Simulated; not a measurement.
Q: Ir (fcc (Cu type), space group No. 225) is relaxed with the unnamed program at the LDA level (PAW). What lattice parameters of the conventional cell result?

A: a = 3.811 Å.

Measured, for comparison: a (Å) 3.831 [static lattice; 0 K; as given in Daniel Mejia-Rodriguez, S. B. Trickey, Physical review. B. (2018), arXiv:1807.09216] against 3.811. The calculation is for a static lattice.

Space group Fm-3m (fcc (Cu type)). Symmetry was held in the LDA relaxation. No spin polarisation was allowed. Spin–orbit coupling is left out wherever it is not named.

Potentials: the earlier of the program's two PAW sets. The files were generated under PBE; for other functionals the program regenerates the frozen cores, and for LDA and PBEsol the local potential too.
